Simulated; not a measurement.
Property card for BiIO

BiIO:
```
CELL_PARAMETERS angstrom
      3.99358     0.00000     0.00000
      0.00000     3.99358     0.00000
      0.00000     0.00000     9.35930
ATOMIC_POSITIONS crystal
  Bi 0.00000 0.50000 0.86975
  Bi 0.50000 0.00000 0.13025
  I  0.50000 0.00000 0.67210
  I  0.00000 0.50000 0.32790
  O  0.00000 0.00000 0.00000
  O  0.50000 0.50000 0.00000
```

Space group P4/nmm (No. 129); conventional cell a = 3.994 Å, b = 3.994 Å, c = 9.359 Å, α = 90.00°, β = 90.00°, γ = 90.00°.

Method: DFT-r²SCAN+D4 with PAW potentials. Structure relaxed to zero pressure with the same functional. Other levels are named where they apply.

### Cell and energy

```
Item                                                           Value
-----------------------------------------------------  -------------
Volume per atom                                             24.88 Å³
Density                                                   7.83 g/cm³
Formation energy from the elements (no fitted shifts)  -1.06 eV/atom
```

### Electronic structure

```
Quantity                                                                                          Result
----------------------------------------  --------------------------------------------------------------
Band gap                                                                              1.92 eV (indirect)
Valence-band maximum                                             on the Z–R line, 85 % of the way from Z
Conduction-band minimum                   on the Γ–Z line, 68 % of the way from Γ (2 equivalent valleys)
Smallest direct gap on the standard path                                                         2.22 eV
Electron effective mass                                            0.20, 0.20, 5.1 mₑ (principal values)
Hole effective mass                                                 0.25, 1.7, 5.5 mₑ (principal values)
Gap with spin–orbit coupling                                                                     1.51 eV
```

### Mechanics

```
Quantity                              Result
----------------------------------  --------
Bulk modulus (Birch–Murnaghan fit)  226 kbar
Pressure derivative B′                  13.5
```

Measured values beside these (the calculation is for a static lattice, so differences also hold thermal and zero-point effects unless the basis says static lattice):

```tsv
quantity	measured	r²SCAN+D4	basis and source
gap (eV)	1.85	1.92 (1.51 with spin–orbit coupling)	optical gap; temperature not stated; sources disagree; as given in Zhao Ran, Xinjiang Wang, Yuwei Li et al., npj Computational Materials (2018), arXiv:1808.07618
```

The workflow started from a Materials Project entry (that database holds measured and hypothetical structures alike); the Crystallography Open Database files this formula in space group No. 129, but the cells were not matched. Its standing as an ambient phase is unchecked. Symmetry was held in the r²SCAN+D4 relaxation; whether a distortion lowers the energy is not shown. The references are the lowest solids computed at this level, not always the standard phases (solids in place of the gases). Scalar-relativistic: spin–orbit coupling is off unless named, which matters more the heavier the elements.

Potentials: the later of the program's two PAW sets.
